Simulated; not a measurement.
In PBE (plane waves, PAW), MoSe$_{2}$ in the hexagonal phase (P6_3/mmc; Mo on 2c, Se on 4f) relaxes to a = 3.320 Å, c = 15.131 Å. Mo has 6 nearest neighbours from 2.54 Å (trigonal prismatic); Se has 3 nearest neighbours from 2.54 Å (trigonal pyramidal). Its formation energy from the elements is -0.68 eV/atom, with no fitted shifts.

The Kohn–Sham gap is 1.41 eV (smallest direct gap 1.43 eV). The valence maximum lies at K and the conduction minimum on the K–Γ line, 46 % of the way from K (6 equivalent valleys).

Measured, for comparison: gap (eV) 1.09 [bulk 2H; room temperature; as given in Carlos M. O. Bastos, Rafael Besse, Juarez L. F. Da Silva et al., Physical Review Materials (2019), arXiv:1903.08112] against 1.41 (no spin–orbit coupling); a (Å) 3.289 [room temperature; 300 K; as given in arXiv:1605.07067] against 3.320; c (Å) 12.927 [room temperature; 300 K; as given in arXiv:1605.07067] against 15.131 (so far off that another phase or state, or a fault of the measured value, is possible). The calculation is for a static lattice.

The cell was relaxed with PBE under the symmetry of its start. No spin polarisation was allowed. The volume lies over 15 % above that of the usual cell of this phase: another minimum, or an error of the functional. A crystal of weakly bound layers computed without a dispersion correction: the cell and the soft elastic constants depend strongly on that. The references are the lowest solids computed at this level, not always the standard phases. Spin–orbit coupling is left out wherever it is not named.

Potentials: the earlier of the program's two PAW sets.
